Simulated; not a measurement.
We consider zinc-blende ZnTe, described by revPBE (plane waves, PAW).

Numerical settings: plane-wave cutoff 520 eV, 10×10×10 k mesh, Fermi–Dirac smearing 0.01 eV, scalar-relativistic PAW data made under PBE.

The direct gap at Γ against volume; x = 100 ln(V/30.383 Å³). One gap is withheld.

```
V (Å³/atom)      x  gap (eV)
-----------  -----  --------
28.560       -6.19     1.327
29.168       -4.08     1.230
29.775       -2.02     1.136
30.383        0.00     1.046
30.991        1.98     0.960
31.598        3.92     0.878
32.206        5.83         ?
```

Problem. Fit a straight line to the rows shown, give the volume deformation potential and predict the withheld gap.

Solution. Means of the 6 rows: x̄ = -1.065, ȳ = 1.0962 eV. Σ(x − x̄)(y − ȳ) = -3.1802 and Σ(x − x̄)² = 71.524, so the slope is -0.0445 eV per unit of x, and dE_g/d ln V = -4.5 eV. At x = 5.83: 1.0962 + (-0.0445) × (5.83 − (-1.065)) = 0.789 eV. The run gives 0.799 eV, 0.010 eV above the line, as the curve bends the same way over all rows.

Measured, for comparison: band gap 2.43 eV (zero-point renormalisation of 40 meV (experimental, the table's column) added back here, direct; inputs from Miglio et al. (2020), arXiv:2011.12765).

Spin–orbit coupling is not included; with these elements it can move the gap by several tenths of an eV or more.

The program is a first-principles code.
